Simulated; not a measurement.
InSb (zinc blende, space group No. 216), a = b = c = 6.5189 Å, α = β = γ = 90.00°; the cell used has 2 atoms.

Relaxed with PBEsol.

Question: Which orbitals make up the states near the Fermi level in PBEsol (plane waves, PAW)?

Answer: Within 0.5 eV of the Fermi level: Sb 5p 77 %, In 5p 19 %. Projections are on Löwdin-orthogonalised atomic valence shells; empty p or d shells of many metals are not among them.

Question: Tabulate the density of states.

Answer: States/eV per cell of 2 atoms, in 0.25 eV bins, energy from the Fermi level.

| E (eV) | total | Sb 5p | In 5p | In 5s |
|---|---|---|---|---|
| -7.85 | 0.00 | 0.00 | 0.00 | 0.00 |
| -7.60 | 0.00 | 0.00 | 0.00 | 0.00 |
| -7.35 | 0.00 | 0.00 | 0.00 | 0.00 |
| -7.10 | 0.00 | 0.00 | 0.00 | 0.00 |
| -6.85 | 0.00 | 0.00 | 0.00 | 0.00 |
| -6.60 | 0.00 | 0.00 | 0.00 | 0.00 |
| -6.35 | 0.00 | 0.00 | 0.00 | 0.00 |
| -6.10 | 0.00 | 0.00 | 0.00 | 0.00 |
| -5.85 | 0.61 | 0.25 | 0.00 | 0.34 |
| -5.60 | 2.33 | 0.95 | 0.14 | 1.14 |
| -5.35 | 1.39 | 0.56 | 0.12 | 0.61 |
| -5.10 | 0.83 | 0.33 | 0.07 | 0.34 |
| -4.85 | 0.60 | 0.24 | 0.05 | 0.23 |
| -4.60 | 0.46 | 0.18 | 0.04 | 0.17 |
| -4.35 | 0.36 | 0.15 | 0.03 | 0.13 |
| -4.10 | 0.30 | 0.12 | 0.03 | 0.10 |
| -3.85 | 0.24 | 0.10 | 0.02 | 0.08 |
| -3.60 | 0.20 | 0.08 | 0.02 | 0.07 |
| -3.35 | 0.16 | 0.06 | 0.01 | 0.05 |
| -3.10 | 0.81 | 0.43 | 0.29 | 0.05 |
| -2.85 | 1.68 | 0.94 | 0.63 | 0.06 |
| -2.60 | 1.42 | 0.80 | 0.51 | 0.06 |
| -2.35 | 1.67 | 0.97 | 0.59 | 0.06 |
| -2.10 | 2.02 | 1.22 | 0.70 | 0.05 |
| -1.85 | 1.90 | 1.18 | 0.63 | 0.05 |
| -1.60 | 1.79 | 1.15 | 0.56 | 0.04 |
| -1.35 | 1.69 | 1.13 | 0.51 | 0.03 |
| -1.10 | 1.57 | 1.09 | 0.44 | 0.02 |
| -0.85 | 0.96 | 0.68 | 0.25 | 0.01 |
| -0.60 | 0.59 | 0.43 | 0.13 | 0.01 |
| -0.35 | 0.35 | 0.27 | 0.07 | 0.00 |
| -0.10 | 0.10 | 0.08 | 0.02 | 0.00 |
| 0.15 | 0.00 | 0.00 | 0.00 | 0.00 |
| 0.40 | 0.01 | 0.00 | 0.00 | 0.00 |
| 0.65 | 0.13 | 0.03 | 0.03 | 0.04 |
| 0.90 | 0.32 | 0.09 | 0.08 | 0.10 |
| 1.15 | 0.53 | 0.16 | 0.13 | 0.15 |
| 1.40 | 1.12 | 0.34 | 0.31 | 0.27 |
| 1.65 | 1.98 | 0.63 | 0.56 | 0.45 |
| 1.90 | 2.14 | 0.70 | 0.60 | 0.48 |
| 2.15 | 1.23 | 0.41 | 0.33 | 0.26 |
| 2.40 | 1.13 | 0.32 | 0.39 | 0.19 |
| 2.65 | 0.98 | 0.25 | 0.41 | 0.13 |
| 2.90 | 0.99 | 0.23 | 0.49 | 0.10 |
| 3.15 | 1.00 | 0.22 | 0.56 | 0.07 |
| 3.40 | 1.95 | 0.45 | 1.09 | 0.09 |
| 3.65 | 2.04 | 0.50 | 1.10 | 0.08 |
| 3.90 | 1.40 | 0.37 | 0.75 | 0.06 |
| 4.15 | 1.56 | 0.42 | 0.77 | 0.06 |
| 4.40 | 2.12 | 0.54 | 0.97 | 0.07 |
| 4.65 | 1.81 | 0.44 | 0.81 | 0.05 |

Space group F-43m (zinc blende). The PBEsol relaxation kept the symmetry of its start. The measured gap is 0.26 eV (E0, Γ; static lattice; as given in arXiv:2302.06325), which this level misses. Scalar-relativistic: spin–orbit coupling is off unless named, which matters more the heavier the elements.

Potentials: the later of the program's two PAW sets.
